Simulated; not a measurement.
# Mg₂H (doublet): wave-function methods side by side at angle Mg2–Mg1–H3 = 122.5°, cc-pVDZ, part 2 of 2

Gaussian basis; cc-pVDZ, core rule «outside noble gas», up to 10 orbitals frozen. The steps go on from the part before.

## Step 7: CCSDT(Q) on ROHF

Contents of in.yaml:

```yaml
crystal:
  periodic: [false, false, false]
  atoms:
    - {symbol: Mg, position_ang: [-0.735151, 0.000000, 1.278173]}
    - {symbol: Mg, position_ang: [0.731014, 0.000000, -1.394292]}
    - {symbol: H, position_ang: [0.099775, 0.000000, 2.800043]}
basis:
  gaussian: {orbitals: cc-pVDZ}
magnetization: {spin_polarized: false, initial_magnetization: 1}
correlation: {method: ccsdt_q, electrons: outside_noble_gas}
```

Started as:

```sh
dft run in.yaml --threads 1 --pin off --events-out ev --progress --plain --max-ram 2393MiB
```

The log of the run (excerpt; [...] marks lines left out):

```text
Functional definition: HF
  name "HF"
  cite "Fock, Z. Phys. 61, 126 (1930) doi:10.1007/BF01340294"
  parent pbe
[...]
737 factors; integrals over basis functions are off by at most 2.1e-7 eV
[...]
mean field -10877.79198434 eV, -399.7514821921 hartree, gradient 2.5e-6 eV, S^2 0.750000; 8 other end points of the search recorded, 0 dependent functions left out
[...]
determinant -10877.79198434 eV, -399.7514821921 hartree, with singles and doubles -10879.93009371 eV, -399.8300562624 hartree
determinant -10876.35330139 eV, -399.6986115689 hartree, with singles and doubles -10878.56170309 eV, -399.7797688346 hartree
determinant -10875.34215426 eV, -399.6614525973 hartree, with singles and doubles -10877.70915780 eV, -399.7484383730 hartree
determinant -10875.00206829 eV, -399.6489546684 hartree, with singles and doubles -10877.66890759 eV, -399.7469592050 hartree
determinant -10874.53207568 eV, -399.6316827587 hartree, with singles and doubles -10876.99310489 eV, -399.7221239138 hartree
10 core orbitals not correlated: weight in the atoms' cores, before any rotation towards them, 1.000 or more for the frozen orbitals, at most 0.000 for the correlated occupied ones
reference -10877.79198434 eV, -399.7514821921 hartree; 3, 2 occupied and 28, 29 virtual orbitals, 737 factors
second order -1.47525038 eV of doubles, -0.04481595 eV of singles
cycle   1  -1.90691376 eV  change   -3.8e-1 eV  update   8.1e-2
[...]
cycle  21  -2.20305061 eV  change    1.2e-7 eV  update   4.1e-7
perturbative correction -0.00120630 eV, -0.0000443306 hartree
Total energy: -10879.99624124 eV, -399.8324871393 hartree
```

Run time: 6 s. Hardware: 1 thread of Arm Neoverse V1, shared host.

From the report: correlation -2.2043 eV; T1 0.051; largest double amplitude 0.10.

## Step 8: CCSDT(Q) on UHF

in.yaml, as its differences from that of step 7:

```diff
@@ -8,3 +8,3 @@
   gaussian: {orbitals: cc-pVDZ}
-magnetization: {spin_polarized: false, initial_magnetization: 1}
+magnetization: {spin_polarized: true, initial_magnetization: 1}
 correlation: {method: ccsdt_q, electrons: outside_noble_gas}
```

Same command.

The log of the run (excerpt; [...] marks lines left out):

```text
Functional definition: HF
  name "HF"
  cite "Fock, Z. Phys. 61, 126 (1930) doi:10.1007/BF01340294"
  parent pbe
[...]
737 factors; integrals over basis functions are off by at most 2.1e-7 eV
[...]
mean field -10877.99580076 eV, -399.7589723075 hartree, gradient 3.0e-6 eV, S^2 0.887522; 7 other end points of the search recorded, 0 dependent functions left out
determinant -10877.99580076 eV, -399.7589723075 hartree, with singles and doubles -10879.93691266 eV, -399.8303068542 hartree
determinant -10876.39094744 eV, -399.6999950358 hartree, with singles and doubles -10878.56552054 eV, -399.7799091233 hartree
10 core orbitals not correlated: weight in the atoms' cores, before any rotation towards them, 1.000 or more for the frozen orbitals, at most 0.000 for the correlated occupied ones
reference -10877.99580076 eV, -399.7589723075 hartree; 3, 2 occupied and 28, 29 virtual orbitals, 737 factors
second order -1.29815331 eV of doubles, -0.00000000 eV of singles
cycle   1  -1.65242701 eV  change   -3.5e-1 eV  update   7.9e-2
[...]
cycle  22  -1.99949846 eV  change   -1.8e-7 eV  update   3.9e-7
perturbative correction -0.00132220 eV, -0.0000485901 hartree
Total energy: -10879.99662142 eV, -399.8325011106 hartree
```

Run time: 6 s. Hardware: 1 thread of Arm Neoverse V1, shared host.

From the report: ⟨S²⟩ of the determinant 0.888 (pure doublet: 0.75); correlation -2.0008 eV; T1 0.054; largest double amplitude 0.08.

## Step 9: CASSCF and MRCISD+Q, 3 electrons in 3 orbitals

in.yaml, as its differences from that of step 8:

```diff
@@ -8,3 +8,3 @@
   gaussian: {orbitals: cc-pVDZ}
-magnetization: {spin_polarized: true, initial_magnetization: 1}
-correlation: {method: ccsdt_q, electrons: outside_noble_gas}
+magnetization: {spin_polarized: false, initial_magnetization: 1}
+correlation: {method: fic_mrcisd_q, electrons: outside_noble_gas, active_space: {window: {electrons: 3, orbitals: 3}}}
```

The command is unchanged.

The log of the run (excerpt; [...] marks lines left out):

```text
Functional definition: HF
  name "HF"
  cite "Fock, Z. Phys. 61, 126 (1930) doi:10.1007/BF01340294"
  parent pbe
[...]
370 factors; integrals over basis functions are off by at most 1.2e-3 eV
[...]
mean field -10877.79194192 eV, -399.7514806334 hartree, gradient 2.5e-6 eV, S^2 0.750000; 4 other end points of the search recorded, 0 dependent functions left out
reference -10877.79194192 eV, -399.7514806334 hartree; 13, 12 occupied and 28, 29 virtual orbitals, 370 factors
state -10878.24654448 eV, -399.7681869693 hartree
contracted CI cycle   1: correlation 0.00000000 eV, 0.0000000000 hartree, residual 7.54e0 eV
contracted CI cycle   2: correlation -1.49966775 eV, -0.0551117735 hartree, residual 1.64e0 eV
contracted CI cycle   3: correlation -1.59820300 eV, -0.0587328768 hartree, residual 6.00e-1 eV
contracted CI cycle   4: correlation -1.61367769 eV, -0.0593015612 hartree, residual 2.54e-1 eV
contracted CI cycle   5: correlation -1.61570234 eV, -0.0593759657 hartree, residual 7.92e-2 eV
contracted CI cycle   6: correlation -1.61595260 eV, -0.0593851627 hartree, residual 3.63e-2 eV
contracted CI cycle   7: correlation -1.61599798 eV, -0.0593868302 hartree, residual 1.20e-2 eV
contracted CI cycle   8: correlation -1.61600329 eV, -0.0593870254 hartree, residual 4.79e-3 eV
contracted CI cycle   9: correlation -1.61600414 eV, -0.0593870568 hartree, residual 1.88e-3 eV
contracted CI cycle  10: correlation -1.61600427 eV, -0.0593870617 hartree, residual 7.54e-4 eV
state -10878.24654448 eV, -399.7681869693 hartree; corrected -10879.98852614 eV, -399.8322036145 hartree
Total energy: -10879.98852614 eV, -399.8322036145 hartree
```

Wall time 0.96 s (1 thread of Arm Neoverse V1, shared host).

From the report: 9 determinants; active occupations 1.92, 1.00, 0.08.

## Step 10: CASSCF and NEVPT2, 3 electrons in 3 orbitals

in.yaml, as its differences from that of step 9:

```diff
@@ -9,2 +9,2 @@
 magnetization: {spin_polarized: false, initial_magnetization: 1}
-correlation: {method: fic_mrcisd_q, electrons: outside_noble_gas, active_space: {window: {electrons: 3, orbitals: 3}}}
+correlation: {method: sc_nevpt2, electrons: outside_noble_gas, active_space: {window: {electrons: 3, orbitals: 3}}}
```

The command is unchanged.

The log of the run:

```text
Functional definition: HF
  name "HF"
  cite "Fock, Z. Phys. 61, 126 (1930) doi:10.1007/BF01340294"
  parent pbe
  exchange = exact_x
  correlation = 0
370 factors; integrals over basis functions are off by at most 1.2e-3 eV
mean field evaluation 1: about -10877.1972 eV, gradient 5.4e0 eV
mean field evaluation 2: about -10877.2393 eV, gradient 5.5e0 eV
mean field evaluation 4: about -10877.7766 eV, gradient 6.2e-1 eV
mean field evaluation 8: about -10877.7901 eV, gradient 1.4e-1 eV
mean field evaluation 16: about -10877.7919 eV, gradient 2.5e-6 eV
mean field evaluation 32: about -10877.7803 eV, gradient 4.2e-1 eV
mean field -10877.79194192 eV, -399.7514806334 hartree, gradient 2.5e-6 eV, S^2 0.750000; 4 other end points of the search recorded, 0 dependent functions left out
reference -10877.79194192 eV, -399.7514806334 hartree; 13, 12 occupied and 28, 29 virtual orbitals, 370 factors
state -10878.24654448 eV, -399.7681869693 hartree
state -10878.24654448 eV, -399.7681869693 hartree; corrected -10879.34028313 eV, -399.8083811233 hartree
Total energy: -10879.34028313 eV, -399.8083811233 hartree
```

Wall time 0.81 s (1 thread of Arm Neoverse V1, shared host).

From the report: 9 determinants; active occupations 1.92, 1.00, 0.08.

## Step 11: Full CI

in.yaml, as its differences from that of step 10:

```diff
@@ -9,2 +9,2 @@
 magnetization: {spin_polarized: false, initial_magnetization: 1}
-correlation: {method: sc_nevpt2, electrons: outside_noble_gas, active_space: {window: {electrons: 3, orbitals: 3}}}
+correlation: {method: fci, electrons: outside_noble_gas}
```

Same command.

The log of the run (excerpt; [...] marks lines left out):

```text
Functional definition: HF
  name "HF"
  cite "Fock, Z. Phys. 61, 126 (1930) doi:10.1007/BF01340294"
  parent pbe
[...]
737 factors; integrals over basis functions are off by at most 2.1e-7 eV
[...]
mean field -10877.79198434 eV, -399.7514821921 hartree, gradient 2.5e-6 eV, S^2 0.750000; 4 other end points of the search recorded, 0 dependent functions left out
[...]
10 core orbitals not correlated: weight in the atoms' cores, before any rotation towards them, 1.000 or more for the frozen orbitals, at most 0.000 for the correlated occupied ones
reference -10877.79198434 eV, -399.7514821921 hartree; 3, 2 occupied and 28, 29 virtual orbitals, 737 factors
state -10879.99665361 eV, -399.8325022936 hartree
Total energy: -10879.99665361 eV, -399.8325022936 hartree
```

Run time: 11 s. Hardware: 1 thread of Arm Neoverse V1, shared host.

From the report: 1,050,918 determinants, symmetry A'.

## Step 12: Natural occupations

Natural occupations of the FCI state about the gap (report; correlated orbitals 1 to 10): 1.943, 1.862, 0.979, 0.055, 0.038, 0.038, 0.022, 0.013, 0.011, 0.009. The count of effectively unpaired electrons, Σ n²(2 − n)², is 1.10; a single determinant of this spin has 1.

## Step 13: Misses and costs

The yardstick is full CI for this spin, exact in this basis with these frozen cores. Rows without a time are mean-field rows or come out of runs for another level: lower rungs of the coupled-cluster runs, CASSCF and MRCISD of the multireference runs, or the Hartree-Fock search. The times of RCCSD(T), UCCSD(T) include forces.

Differences are taken before rounding.

```csv
method,energy from the lowest ROHF (meV),from FCI (meV),time
ROHF,0.0,+2204.7,
UHF,-203.8,+2000.9,
RMP2,-1520.0,+684.7,
UMP2,-1501.9,+702.8,
CISD,-2038.4,+166.3,0.6 s
RCCSD,-2138.8,+65.9,
UCCSD,-2145.7,+59.0,
RCCSD(T),-2184.1,+20.6,2.2 s
UCCSD(T),-2184.0,+20.7,2.3 s
BCCD(T),-2184.4,+20.3,1.7 s
RCCSDT,-2203.1,+1.6,
UCCSDT,-2203.4,+1.4,
RCCSDT(Q),-2204.3,+0.4,6 s
UCCSDT(Q),-2204.7,0.0,6 s
CASSCF pair,-454.6,+1750.1,
NEVPT2 pair,-1548.3,+656.4,0.81 s
MRCISD pair,-2070.6,+134.1,
MRCISD+Q pair,-2196.6,+8.1,0.96 s
FCI,-2204.7,0,11 s
```

Among the levels timed on like hardware and quicker than the yardstick, those that no quicker one beats, quickest first: CISD (0.6 s, +166.3 meV); MRCISD+Q pair (0.96 s, +8.1 meV); UCCSDT(Q) (6 s, 0.0 meV).

## Step 14: Results

This closing draws on all 2 parts.

| quantity | value |
| --- | --- |
| FCI from the ROHF energy | -2.2047 eV |
| RMP2 from FCI | +684.7 meV |
| UMP2 from FCI | +702.8 meV |
| RCCSD from FCI | +65.9 meV |
| RCCSD(T) from FCI | +20.6 meV |
| UCCSD(T) from FCI | +20.7 meV |
| RCCSDT(Q) from FCI | +0.4 meV |
| UCCSDT(Q) from FCI | 0.0 meV |
| NEVPT2 pair from FCI | +656.4 meV |
| MRCISD+Q pair from FCI | +8.1 meV |
| levels within 1 kcal/mol (43 meV) | RCCSD(T), UCCSD(T), BCCD(T), RCCSDT, UCCSDT, RCCSDT(Q), UCCSDT(Q), MRCISD+Q pair |
| T1 diagnostic | 0.049 |
| effectively unpaired electrons | 1.10 |

RCCSD(T) lands +20.6 meV from the yardstick (0.9 % of the correlation energy). The occupations are near whole numbers, but T1 = 0.049 shows that the orbitals relax strongly. Of the multireference levels listed MRCISD+Q pair comes nearest in total energy (+8.1 meV), which doesn't show that its space is the better one. These misses are within one basis, not against nature; the frozen cores of restricted and unrestricted runs differ, which can shift their rows.

Levels on UHF freeze UHF's core orbitals, full CI those of ROHF, so the U rows can settle a little off it for that reason alone.

With open shells the CI space here admits some higher excitations, so it is larger than plain CISD.

UCCSDT(Q) reaches 0.0 meV from the reference in 6 s, where FCI took 11 s; the quickest level in the cost chart, CISD, takes 0.6 s and misses by 166.3 meV.
